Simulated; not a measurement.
**WSe$_{2}$: computed property card**

WSe₂:
```
CELL_PARAMETERS angstrom
      3.25000     0.00000     0.00000
     -1.62500     2.81458     0.00000
      0.00000     0.00000    12.81897
ATOMIC_POSITIONS crystal
  W  0.66667 0.33333 0.75000
  W  0.33333 0.66667 0.25000
  Se 0.33333 0.66667 0.88001
  Se 0.66667 0.33333 0.11999
  Se 0.66667 0.33333 0.38001
  Se 0.33333 0.66667 0.61999
```

Space group P6_3/mmc (No. 194); conventional cell a = 3.2500 Å, b = 3.2500 Å, c = 12.8190 Å, α = 90.00°, β = 90.00°, γ = 120.00°.

Method: plane-wave PAW LDA. Geometry: relaxed at this level of theory. Other levels are named where they apply.

Cell and energy:

* **Volume per atom**: 19.54 Å³
* **Density**: 9.68 g/cm³
* **Formation energy from the elements (no fitted shifts)**: -0.61 eV/atom

Electronic structure:

- Band gap = 0.86 eV (indirect)
- Valence-band maximum = at Γ
- Conduction-band minimum = on the K–Γ line, 45 % of the way from K (6 equivalent valleys)
- Smallest direct gap on the standard path = 1.62 eV
- Electron effective mass = 0.39, 0.42, 0.50 mₑ (principal values)
- Hole effective mass = 0.75, 0.75, 1.2 mₑ (principal values)

Mechanics:

* **Elastic constants (relaxed ions, GPa)**: C11 = 211, C12 = 40.4, C13 = 12.3, C33 = 51.8, C44 = 20.9
* **Mechanical stability**: stable (all eigenvalues of C positive)
* **Hill bulk and shear moduli**: 54.3 and 42.9 GPa
* **Young's modulus**: 102 GPa
* **Poisson's ratio**: 0.19
* **Debye temperature from the elastic constants**: 256 K

Dielectric response:

* **Electronic dielectric constant ε∞ (DFPT)**: 15.3 (xx = yy), 8.06 (zz)
* **Static dielectric constant ε0 (ions relaxed, cell fixed)**: 15.6 (xx = yy), 8.14 (zz)
* **Born charges (a third of the trace)**: W -1.20, Se +0.60 e

Phonons:

- Highest zone-centre frequency (without LO–TO term) = 310 cm⁻¹
- Zone-centre stability = no imaginary mode at Γ
- Dynamical stability on the path = stable (no imaginary branch)
- Zero-point energy = 35.4 meV/atom
- Vibrational entropy at 300 K = 30.5 J/(K·mol of atoms)

Measured values beside these (the calculation is for a static lattice, so differences also hold thermal and zero-point effects unless the basis says static lattice):

| quantity | measured | LDA | basis and source |
|---|---|---|---|
| gap (eV) | 1.20 | 0.86 (no spin–orbit coupling) | bulk 2H; room temperature; as given in Carlos M. O. Bastos, Rafael Besse, Juarez L. F. Da Silva et al., Physical Review Materials (2019), arXiv:1903.08112 |
| a (Å) | 3.282 | 3.250 | room temperature; 300 K; as given in arXiv:1605.07067 |
| c (Å) | 12.960 | 12.819 | room temperature; 300 K; as given in arXiv:1605.07067 |

The LDA relaxation kept the symmetry of its start. The run is not spin-polarised. A crystal of weakly bound layers computed without a dispersion correction: the cell and the soft elastic constants depend strongly on that. The references are the lowest solids computed at this level, not always the standard phases. Spin–orbit coupling is left out wherever it is not named.

Potentials: the earlier of the program's two PAW sets. The files were generated under PBE; for other functionals the program regenerates the frozen cores, and for LDA and PBEsol the local potential too.
